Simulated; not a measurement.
Results of r²SCAN-D4 (plane waves, PAW) for rock-salt VC.

Total energies, extrapolated to zero smearing (they compare only within this program, potentials and cutoff; free atoms with spin allowed, lowest state found):

```tsv
system	energy (eV/atom)
rock-salt VC, relaxed	-1585.0297
free V atom	-2912.3950
free C atom	-244.0546
```

### Question
Work out the cohesive energy per atom.

### Answer
E_coh = [1 × (-2912.3950) + 1 × (-244.0546)]/2 − (-1585.0297) = 6.80 eV/atom. The reference value is 6.94 eV/atom (measured, temperature not stated, as the source gives it; zero-point correction not stated; as tabulated in Vojvodic and Ruberto (2010), arXiv:1005.0508), a difference of -0.14 eV/atom.

The PAW data were made under PBE.

The program is an electronic-structure code.
